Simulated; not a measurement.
# Solids that conduct heat least

When phonons scatter at every half wavelength, the thermal conductivity falls to a floor that sound speeds and atom density alone fix.

MgO serves as the reference. High-temperature limit of the Cahill–Pohl model. A layer 5 nm thick carries 3 GW/m².

Computed with a plane-wave PAW program. v_l, v_t, Young's modulus: PBE, elastic tensor, Hill average; volume per atom: PBE, relaxed cell; gap: PBE.

Definitions used: κ_min = k_B n^(2/3)(v_l + 2v_t)/2.48 = 0.5567 (v_l + 2v_t)/V^(2/3); drop = flux × thickness/κ_min; relative value = κ_min/κ_min,ref.

| crystal | v_l (km/s) | v_t (km/s) | V (Å³/atom) | Young's modulus (GPa) | E_g (eV) | measured κ near 300 K (W/(m·K)) | κ_min (W/(m·K)) | temperature drop (K) | κ_min (relative) |
|---|---|---|---|---|---|---|---|---|---|
| CsBr (CsCl type) | 2.24 | 1.25 | 42.29 | 16.7 | 4.25 | – | 0.217 | 69 | 0.08 |
| MgO (rock salt), reference | 9.36 | 5.80 | 9.62 | 278 | 4.46 | – | 2.580 | 5.8 | 1.00 |
| RbCl (rock salt) | 3.02 | 1.69 | 37.58 | 19.5 | 4.83 | 2.80 | 0.318 | 47 | 0.12 |
| NaCl (rock salt) | 4.51 | 2.61 | 23.09 | 35.7 | 5.00 | 7.10 | 0.668 | 22 | 0.26 |
| BaO (rock salt) | 4.44 | 2.45 | 21.64 | 90.4 | 2.10 | – | 0.670 | 22 | 0.26 |
| CaO (rock salt) | 7.87 | 4.74 | 14.09 | 180 | 3.66 | – | 1.656 | 9.1 | 0.64 |
| KCl (rock salt) | 3.87 | 2.20 | 32.49 | 23.3 | 5.05 | 7.10 | 0.452 | 33 | 0.18 |

Runs started from generated or typed cells of the structure named: MgO; NaCl. Spin–orbit coupling is left out unless named; in separate runs it moves the gap by CsBr −0.17 eV (r²SCAN); it moves the gap of RbCl, BaO by under 0.05 eV.

The steps for CsBr:

κ_min = 0.5567 × (2.24 + 2 × 1.25)/42.29^(2/3) = 0.217 W/(m·K); temperature drop: 3 GW/m² × 5 nm/0.217 = 69 K; relative κ_min: 0.217/2.580 = 0.08.

The steps for MgO:

κ_min = 0.5567 × (9.36 + 2 × 5.80)/9.62^(2/3) = 2.580 W/(m·K); temperature drop: 3 GW/m² × 5 nm/2.580 = 5.8 K.

By relative κ_min (lowest first): CsBr (0.08 ± 0.0037), RbCl (0.12 ± 0.0055), KCl (0.18 ± 0.0078), NaCl (0.26 ± 0.011) ≈ BaO (0.26 ± 0.012), CaO (0.64 ± 0.028), MgO (1.00 ± 0.044). The ± follows from allowances picked for this note (v_l 5 %, v_t 5 %, volume per atom 4 %), carried to first order and added in quadrature, each row's own inputs moving alone; ≈ joins neighbours closer than their two ± added in quadrature. On this figure 6 of 6 candidates do clearly better than the reference.

κ_min rises with Young's modulus in these rows (rank correlation 1.00 over 7 rows). The usual reason: stiff bonds mean fast sound. κ_min falls with volume per atom in these rows (rank correlation −1.00 over 7 rows). The usual reason: large atoms bring long, soft bonds and fewer oscillators per volume.

κ_min estimates the floor for disordered forms near or above the Debye temperature; it is no prediction for the crystal, which as a rule conducts more, and far more where bonds are stiff. Only crystals with gaps over 1.2 eV at this level were drawn, so that electrons carry little heat when undoped. Where several phases of a formula are at hand, those over 0.1 eV/atom above the lowest were not drawn (by r²SCAN where it compared them, else by the largest value; a layered or molecular lowest phase counts only with a dispersion term); other phases could lie lower still. Crystals of Pb, Bi, Tl or Hg, those whose gap spin–orbit coupling moves by over 0.3 eV, and those of Te, I or Sb with no such test at hand were not drawn. Rows were sampled with a lean to familiar crystals, related or not, whatever their agreement with measurement; tables with many equal figures were not kept. Limits of the draw: no hydrogen; for moduli and speeds, an anisotropy index under 2.5, no layered crystals; no unfamiliar magnets, and cubic perovskites only if shown or known to be stable. As a rule kept out of such tables: 4f compounds, open-shell compounds run without a Hubbard term, cells found unstable in the tests at hand, cells close to a higher symmetry, and runs set to a pressure or over 12 % in volume from the crystal's fullest run. A dash marks a value that is not given here.

A measured value of the kinds listed is shown where the reference table holds a checked lead value of that kind for the structure, not marked there as doubtful, approximate or recalled, whatever its agreement with ours; values from the Materials Project, the COD, web pages and sources after 2024 are not used, and direct gaps only where our runs find the gap direct. Measured values: RbCl κ near 300 K (lattice; room temperature; 300 K), NaCl κ near 300 K (lattice; room temperature; 300 K), KCl κ near 300 K (lattice; room temperature; 300 K), as given in Toher et al. 2017, arXiv:1611.05714. Differences from them hold thermal and zero-point effects unless the basis says static lattice.
